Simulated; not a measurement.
**Na2 (singlet): one geometry, many settings**

Aim: run Na2 (singlet) at one geometry under a spread of methods and options, and see what each costs and gives.

Method: the settings change from run to run; program: unnamed code, Gaussian basis.

49 further runs of the same task are left out: 13 for a known fault of the program, 1 that didn't finish, 35 set aside as unsound or not needed.

**1. What is computed**

The geometry is an MP2(full)/6-31G* stationary point (not a proven minimum).

2 atoms, charge 0, spin multiplicity 1.

Atoms are counted from 1 here; the program's logs count them from 0.

Bond lengths: Na1–Na2 3.153 Å.

Coordinates:

```xyz
2
charge 0, multiplicity 1
Na    0.0000    0.0000    0.0000
Na    0.0000    0.0000    3.1525
```

**2. CASCI(6,7)/STO-3G**

Contents of in.yaml:

```yaml
crystal:
  periodic: [false, false, false]
  atoms:
    - {symbol: Na, position_ang: [0.000000, 0.000000, 0.000000]}
    - {symbol: Na, position_ang: [0.000000, 0.000000, 3.152524]}
basis:
  gaussian: {orbitals: STO-3G}
correlation: {active_space: {window: {electrons: 6, orbitals: 7}, fixed_orbitals: true, states: [{multiplicity: 1, weights: [1, 1]}, {multiplicity: 3, weights: [1]}], root: 0}}
output: {forces: true}
```

The run is started by

```
$ dft run in.yaml --threads 1 --pin off --events-out ev --progress --plain --max-ram 2502MiB
```

The program printed:

```text
Functional definition: HF
  name "HF"
  cite "Fock, Z. Phys. 61, 126 (1930) doi:10.1007/BF01340294"
  parent pbe
  exchange = exact_x
  correlation = 0
275 factors; integrals over basis functions are off by at most 2.5e-8 eV
mean field evaluation 1: about -8688.7696 eV, gradient 2.6e0 eV
mean field evaluation 2: about -8688.7715 eV, gradient 2.7e0 eV
mean field evaluation 4: about -8688.8450 eV, gradient 9.3e-2 eV
mean field evaluation 8: about -8688.8450 eV, gradient 1.8e-4 eV
mean field -8688.84496613 eV, -319.3091629945 hartree, gradient 2.9e-6 eV, S^2 0.000000; 0 other end points of the search recorded, 0 dependent functions left out
reference -8688.84496613 eV, -319.3091629945 hartree; 11, 11 occupied and 7, 7 virtual orbitals, 275 factors
state -8690.51642457 eV, -319.3705879593 hartree
state -8684.76620753 eV, -319.1592713808 hartree
state -8689.81922314 eV, -319.3449662795 hartree
the calculation of the forces begins
WARN: the results are in doubt because the space or a class takes a part of the degenerate orbitals at -34.2374 eV
Total energy: -8690.51642457 eV, -319.3705879593 hartree
Atom 0 at     0.000000     0.000000     0.000000 Å, force    -0.000000     0.000000     2.059600 eV/Å
Atom 1 at     0.000000     0.000000     3.152524 Å, force    -0.000000    -0.000000    -2.059600 eV/Å
Dipole moment:    -0.000000    -0.000000     0.000000 e Å
In doubt: the space or a class takes a part of the degenerate orbitals at -34.2374 eV
```

It took 0.15 s on 1 thread of Intel Xeon 6975P-C, shared host.

From the report: 165 determinants; active occupations (of the averaged states) 2.00, 2.00, 1.18, 0.78, 0.04, 0.00, 0.00. Mind the lines of doubt at the end of the log.

**3. MRCISD+Q(relaxed)(6,4)/STO-3G**

Contents of in.yaml:

```yaml
crystal:
  periodic: [false, false, false]
  atoms:
    - {symbol: Na, position_ang: [0.000000, 0.000000, 0.000000]}
    - {symbol: Na, position_ang: [0.000000, 0.000000, 3.152524]}
basis:
  gaussian: {orbitals: STO-3G}
correlation: {method: fic_mrcisd_q_relaxed, electrons: all, active_space: {window: {electrons: 6, orbitals: 4}}}
```

Same command.

The program printed, cut to the lines that bear on the results:

```text
Functional definition: HF
  name "HF"
  cite "Fock, Z. Phys. 61, 126 (1930) doi:10.1007/BF01340294"
  parent pbe
[...]
165 factors; integrals over basis functions are off by at most 2.6e-4 eV
[...]
mean field -8688.84493864 eV, -319.3091619845 hartree, gradient 2.9e-6 eV, S^2 0.000000; 0 other end points of the search recorded, 0 dependent functions left out; unrestricted orbitals would lower it
reference -8688.84493864 eV, -319.3091619845 hartree; 11, 11 occupied and 7, 7 virtual orbitals, 165 factors
state -8690.43527300 eV, -319.3676056942 hartree
contracted CI cycle   1: correlation -0.00000000 eV, -0.0000000000 hartree, residual 1.64e1 eV
contracted CI cycle   2: correlation -2.20406208 eV, -0.0809977876 hartree, residual 3.22e0 eV
contracted CI cycle   3: correlation -2.32562597 eV, -0.0854651781 hartree, residual 9.00e-1 eV
contracted CI cycle   4: correlation -2.33430084 eV, -0.0857839736 hartree, residual 3.34e-1 eV
contracted CI cycle   5: correlation -2.33606143 eV, -0.0858486743 hartree, residual 1.33e-1 eV
contracted CI cycle   6: correlation -2.33627069 eV, -0.0858563642 hartree, residual 3.50e-2 eV
contracted CI cycle   7: correlation -2.33628721 eV, -0.0858569715 hartree, residual 1.35e-2 eV
contracted CI cycle   8: correlation -2.33628920 eV, -0.0858570446 hartree, residual 4.76e-3 eV
contracted CI cycle   9: correlation -2.33628940 eV, -0.0858570520 hartree, residual 1.39e-3 eV
state -8690.43527300 eV, -319.3676056942 hartree; corrected -8692.82882351 eV, -319.4555670530 hartree
WARN: 2 active orbitals are nearly empty or full. The corrections depend on them more than the energy does, and are more stable in an active space without them
Total energy: -8692.82882351 eV, -319.4555670530 hartree
```

Run time: 0.51 s. Hardware: 1 thread of Intel Xeon 6975P-C, shared host.

From the report: 8 determinants; active occupations 2.00, 2.00, 1.61, 0.39. The report marks this result as in doubt.

**4. BCCD on UHF/6-31G**

Contents of in.yaml:

```yaml
crystal:
  periodic: [false, false, false]
  atoms:
    - {symbol: Na, position_ang: [0.000000, 0.000000, 0.000000]}
    - {symbol: Na, position_ang: [0.000000, 0.000000, 3.152524]}
basis:
  gaussian: {orbitals: 6-31G}
magnetization: {spin_polarized: true, initial_magnetization: 0}
correlation: {method: bccd, electrons: all}
output: {forces: true}
```

Launched as before.

The program printed, cut to the lines that bear on the results:

```text
Functional definition: HF
  name "HF"
  cite "Fock, Z. Phys. 61, 126 (1930) doi:10.1007/BF01340294"
  parent pbe
[...]
264 factors; integrals over basis functions are off by at most 1.0e-4 eV
[...]
mean field -8807.89711546 eV, -323.6842487862 hartree, gradient 1.1e-6 eV, S^2 0.456217; 15 other end points of the search recorded, 0 dependent functions left out
determinant -8807.89711546 eV, -323.6842487862 hartree, with singles and doubles -8808.53980200 eV, -323.7078670808 hartree
determinant -8806.74922379 eV, -323.6420645453 hartree, with singles and doubles -8807.38500280 eV, -323.6654289928 hartree
determinant -8806.06426827 eV, -323.6168928943 hartree, with singles and doubles -8806.92731588 eV, -323.6486093088 hartree
determinant -8805.49972977 eV, -323.5961464868 hartree, with singles and doubles -8806.06674763 eV, -323.6169840091 hartree
determinant -8805.13052213 eV, -323.5825783565 hartree, with singles and doubles -8805.55757235 eV, -323.5982721625 hartree
reference -8807.89711546 eV, -323.6842487862 hartree; 11, 11 occupied and 15, 15 virtual orbitals, 264 factors
second order -0.29671257 eV of doubles, -0.00000000 eV of singles
cycle   1  -0.70772141 eV  change   -1.1e-1 eV  update   6.2e-2
[...]
cycle  17  -0.64687443 eV  change   -1.9e-7 eV  update   2.2e-7
[...]
Total energy: -8808.54398990 eV, -323.7080209832 hartree
Atom 0 at     0.000000     0.000000     0.000000 Å, force    -0.000000    -0.000000    -0.033535 eV/Å
Atom 1 at     0.000000     0.000000     3.152524 Å, force     0.000000     0.000000     0.033535 eV/Å
Dipole moment:    -0.000000     0.000000    -0.000000 e Å
```

Wall time 1.8 s (1 thread of Intel Xeon 6975P-C, shared host).

From the report: ⟨S²⟩ of the determinant 0.456 (pure singlet: 0.00); correlation -0.6469 eV; largest double amplitude 0.14.

**5. CCSDT on UHF/pcseg-2**

Contents of in.yaml:

```yaml
crystal:
  periodic: [false, false, false]
  atoms:
    - {symbol: Na, position_ang: [0.000000, 0.000000, 0.000000]}
    - {symbol: Na, position_ang: [0.000000, 0.000000, 3.152524]}
basis:
  gaussian: {orbitals: pcseg-2}
magnetization: {spin_polarized: true, initial_magnetization: 0}
correlation: {method: ccsdt, electrons: outside_noble_gas}
```

The command is unchanged.

The program printed, cut to the lines that bear on the results:

```text
Functional definition: HF
  name "HF"
  cite "Fock, Z. Phys. 61, 126 (1930) doi:10.1007/BF01340294"
  parent pbe
[...]
559 factors; integrals over basis functions are off by at most 2.2e-7 eV
[...]
mean field -8808.23417363 eV, -323.6966354454 hartree, gradient 1.2e-6 eV, S^2 0.430083; 14 other end points of the search recorded, 0 dependent functions left out
determinant -8808.23417363 eV, -323.6966354454 hartree, with singles and doubles -8808.84481690 eV, -323.7190761717 hartree
determinant -8807.10355582 eV, -323.6550860074 hartree, with singles and doubles -8807.53245526 eV, -323.6708477709 hartree
determinant -8806.25654495 eV, -323.6239589318 hartree, with singles and doubles -8807.03961136 eV, -323.6527360916 hartree
determinant -8806.25606274 eV, -323.6239412111 hartree, with singles and doubles -8807.06026051 eV, -323.6534949340 hartree
[...]
determinant -8805.16931028 eV, -323.5840037946 hartree, with singles and doubles -8805.63722738 eV, -323.6011994310 hartree
determinant -8808.17028029 eV, -323.6942874086 hartree, with singles and doubles -8808.86542858 eV, -323.7198336370 hartree
determinant -8808.23417363 eV, -323.6966354454 hartree, with singles and doubles -8808.83818822 eV, -323.7188325720 hartree
determinant -8808.17028029 eV, -323.6942874086 hartree, with singles and doubles -8808.83986532 eV, -323.7188942045 hartree
10 core orbitals not correlated: weight in the atoms' cores, before any rotation towards them, 1.000 or more for the frozen orbitals, at most 0.000 for the correlated occupied ones
reference -8808.17028029 eV, -323.6942874086 hartree; 1, 1 occupied and 27, 27 virtual orbitals, 559 factors
second order -0.43387477 eV of doubles, -0.00000000 eV of singles
cycle   1  -0.55516496 eV  change   -1.2e-1 eV  update   6.8e-2
[...]
cycle  12  -0.66958319 eV  change   -3.2e-8 eV  update   9.4e-8
Total energy: -8808.83986348 eV, -323.7188941368 hartree
```

Run time: 1.7 s. Hardware: 1 thread of Intel Xeon 6975P-C, shared host.

From the report: ⟨S²⟩ of the determinant 0.000 (pure singlet: 0.00); correlation -0.6696 eV; T1 0.017; largest double amplitude 0.14.

**6. All runs side by side**

 † marks a result that the program doubts.

| level | correlated | functions | energy (eV) | time |
| --- | --- | --- | --- | --- |
| CASCI(6,7)/STO-3G (lowest root of an average) † |  | 18 | -8690.5164 | 0.15 s |
| MRCISD+Q(relaxed)(6,4)/STO-3G † | all | 18 | -8692.8288 | 0.51 s |
| BCCD on UHF/6-31G | all | 26 | -8808.5440 | 1.8 s |
| CCSDT on UHF/pcseg-2 | outside noble gas | 38 | -8808.8399 | 1.7 s |

**7. Outcome**

| quantity | value |
| --- | --- |
| runs | 4 |
| quickest | CASCI(6,7)/STO-3G (lowest root of an average) †, 0.15 s |
| slowest | BCCD on UHF/6-31G, 1.8 s |

In words: Total energies in different bases, with other cores or another treatment of relativity can't be set against each other. BCCD on UHF/6-31G took 12 times as long as CASCI(6,7)/STO-3G (lowest root of an average) †; the jobs differ in more than the method.
